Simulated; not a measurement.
### Question
KI (rock salt, Fm-3m) is relaxed with PBEsol (plane waves, PAW). What lattice parameters of the conventional cell result?

### Answer
a = 7.006 Å.

### Question
Is it a metal or does it have a gap at this level?

### Answer
A gap of 3.87 eV, direct.

Measured, for comparison: gap (eV) 6.10 [temperature not stated; as given in arXiv:cond-mat/9809176] against 3.87. The calculation is for a static lattice.

Symmetry was held in the PBEsol relaxation. Spin–orbit coupling is left out.

Potentials: the later of the program's two PAW sets.
